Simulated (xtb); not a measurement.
xtb input (GFN-FF):

```bash
xtb mol.xyz --gfnff --opt tight --chrg 0 --uhf 0
```
mol.xyz:
```
3

O      0.02204159     1.10436371    -0.00118827
H     -0.92327012     1.31460394     0.01604549
Cl     0.04393750    -0.59703021    -0.00038467
```

Output:

```
-----------------------------------------------------------
     |                   =====================                   |
     |                           x T B                           |
     |                   =====================                   |
     |                         S. Grimme                         |
     |          Mulliken Center for Theoretical Chemistry        |
     |                    University of Bonn                     |
      -----------------------------------------------------------

   xtb is free software: you can redistribute it and/or modify it under
   the terms of the GNU Lesser General Public License as published by
   the Free Software Foundation, either version 3 of the License, or
   (at your option) any later version.

   xtb is distributed in the hope that it will be useful,
   but WITHOUT ANY WARRANTY; without even the implied warranty of
   MERCHANTABILITY or FITNESS FOR A PARTICULAR PURPOSE.  See the
   GNU Lesser General Public License for more details.

   Cite this work as:
   * C. Bannwarth, E. Caldeweyher, S. Ehlert, A. Hansen, P. Pracht,
     J. Seibert, S. Spicher, S. Grimme, WIREs Comput. Mol. Sci., 2020, 11,
     e01493. DOI: 10.1002/wcms.1493

   for GFN2-xTB:
   * C. Bannwarth, S. Ehlert and S. Grimme., J. Chem. Theory Comput., 2019,
     15, 1652-1671. DOI: 10.1021/acs.jctc.8b01176
   for GFN1-xTB:
   * S. Grimme, C. Bannwarth, P. Shushkov, J. Chem. Theory Comput., 2017,
     13, 1989-2009. DOI: 10.1021/acs.jctc.7b00118
   for GFN0-xTB:
   * P. Pracht, E. Caldeweyher, S. Ehlert, S. Grimme, ChemRxiv, 2019, preprint.
     DOI: 10.26434/chemrxiv.8326202.v1
   for GFN-FF:
   * S. Spicher and S. Grimme, Angew. Chem. Int. Ed., 2020, 59, 15665-15673.
     DOI: 10.1002/anie.202004239

   for ALPB and GBSA implicit solvation:
   * S. Ehlert, M. Stahn, S. Spicher, S. Grimme, J. Chem. Theory Comput.,
     2021, 17, 4250-4261. DOI: 10.1021/acs.jctc.1c00471

   for ddCOSMO and CPCM-X implicit solvation:
   * M. Stahn, S. Ehlert, S. Grimme, J. Phys. Chem. A,
     2023, XX, XXXX-XXXX. DOI: 10.1021/acs.jpca.3c04382

   for DFT-D4:
   * E. Caldeweyher, C. Bannwarth and S. Grimme, J. Chem. Phys., 2017,
     147, 034112. DOI: 10.1063/1.4993215
   * E. Caldeweyher, S. Ehlert, A. Hansen, H. Neugebauer, S. Spicher,
     C. Bannwarth and S. Grimme, J. Chem. Phys., 2019, 150, 154122.
     DOI: 10.1063/1.5090222
   * E. Caldeweyher, J.-M. Mewes, S. Ehlert and S. Grimme, Phys. Chem. Chem. Phys.
     2020, 22, 8499-8512. DOI: 10.1039/D0CP00502A

   for sTDA-xTB:
   * S. Grimme and C. Bannwarth, J. Chem. Phys., 2016, 145, 054103.
     DOI: 10.1063/1.4959605

   in the mass-spec context:
   * V. Asgeirsson, C. Bauer and S. Grimme, Chem. Sci., 2017, 8, 4879.
[...]
   gradient norm :     0.0002190 Eh/α   predicted    -0.5887170E-06 ( -20.84%)
   displ. norm   :     0.0003299 α      lambda       -0.3901472E-07
   maximum displ.:     0.0002753 α      in ANC's #2, #1, #3, ...

   *** GEOMETRY OPTIMIZATION CONVERGED AFTER 7 ITERATIONS ***

------------------------------------------------------------------------
 total energy gain   :        -0.0007381 Eh       -0.4632 kcal/mol
 total RMSD          :         0.0404648 a0        0.0214 Å
 total power (kW/mol):        -0.2768557 (step) -759.3009 (real)
------------------------------------------------------------------------

 ANCopt (total)                0 d,  0 h,  0 min,  0.003 sec
 optimizer setup                ...        0 min,  0.000 sec (  4.638%)
 model hessian                  ...        0 min,  0.000 sec (  4.039%)
 ANC generation                 ...        0 min,  0.000 sec (  3.657%)
 coordinate transformation      ...        0 min,  0.000 sec (  1.336%)
 single point calculation       ...        0 min,  0.001 sec ( 29.614%)
 optimization log               ...        0 min,  0.000 sec (  8.789%)
 hessian update                 ...        0 min,  0.000 sec (  0.592%)
 rational function              ...        0 min,  0.000 sec (  8.518%)

================
 final structure:
================
3
 xtb: 6.7.1 (edcfbbe)
O            0.01857735389923        1.07505568685172       -0.00110378966689
H           -0.92474901067140        1.32433465289427        0.01606578574913
Cl           0.04888062677218       -0.57745289974599       -0.00048944608224

 Bond Distances (Angstroems)
 ---------------------------
O1-H2=0.9759         O1-Cl3=1.6528        H2-O1=0.9759         Cl3-O1=1.6528
 O  H  Rav=0.9759 sigma=0.0000  Rmin=0.9759  Rmax=0.9759     1
 Cl O  Rav=1.6528 sigma=0.0000  Rmin=1.6528  Rmax=1.6528     1

 selected bond angles (degree)
 --------------------
Cl3-O1-H2=105.85

 selected dihedral angles (degree)
 ---------------------------------

           -------------------------------------------------
          |                Final Singlepoint                |
           -------------------------------------------------
         :::::::::::::::::::::::::::::::::::::::::::::::::::::
         ::                     SUMMARY                     ::
         :::::::::::::::::::::::::::::::::::::::::::::::::::::
         :: total energy              -0.246728608001 Eh    ::
         :: gradient norm              0.000219052851 Eh/a0 ::
         ::.................................................::
         :: bond energy               -0.210694758104 Eh    ::
         :: angle energy               0.000058458349 Eh    ::
         :: torsion energy             0.000000000000 Eh    ::
         :: repulsion energy           0.015773443494 Eh    ::
         :: electrostat energy        -0.051439595583 Eh    ::
         :: dispersion energy         -0.000426156157 Eh    ::
         :: HB energy                  0.000000000000 Eh    ::
         :: XB energy                  0.000000000000 Eh    ::
         :: bonded atm energy          0.000000000000 Eh    ::
         :: external energy            0.000000000000 Eh    ::
         :: add. restraining           0.000000000000 Eh    ::
         :: total charge              -0.000000000000 e     ::
         :::::::::::::::::::::::::::::::::::::::::::::::::::::

           -------------------------------------------------
          |                Property Printout                |
           -------------------------------------------------

molecular dipole:
                 x           y           z       tot (Debye)
 q only:       -0.536      -0.263       0.010       1.519
           -------------------------------------------------
          |                Geometry Summary                 |
           -------------------------------------------------

      molecular mass/u    :       52.4602832
   center of mass at/Å    :        0.0209320      -0.0369289      -0.0003587
  moments of inertia/u·Å² :        0.8167640E+00   0.3212204E+02   0.3293881E+02
rotational constants/cm⁻¹ :        0.2063954E+02   0.5247995E+00   0.5117864E+00

 * 2 selected distances

     #   Z          #   Z                                           value/Å
     1   8 O        2   1 H                                       0.9758584 (min)
     1   8 O        3  17 Cl                                      1.6527867 (max)

 * 2 distinct bonds (by element types)

   Z      Z             #   av. dist./Å        max./Å        min./Å
   1 H    8 O           1     0.9758584     0.9758584     0.9758584
   8 O   17 Cl          1     1.6527867     1.6527867     1.6527867

optimized geometry written to: xtbopt.xyz

           -------------------------------------------------
          | TOTAL ENERGY               -0.246728608001 Eh   |
          | GRADIENT NORM               0.000219052851 Eh/α |
           -------------------------------------------------
########################################################################
[WARNING] Runtime exception occurred
-1- gfnff_setup: Could not read topology file.
########################################################################

------------------------------------------------------------------------
------------------------------------------------------------------------
 total:
 SCF:
Note: The following floating-point exceptions are signalling: IEEE_UNDERFLOW_FLAG IEEE_DENORMAL
normal termination of xtb
 ANC optimizer:
```
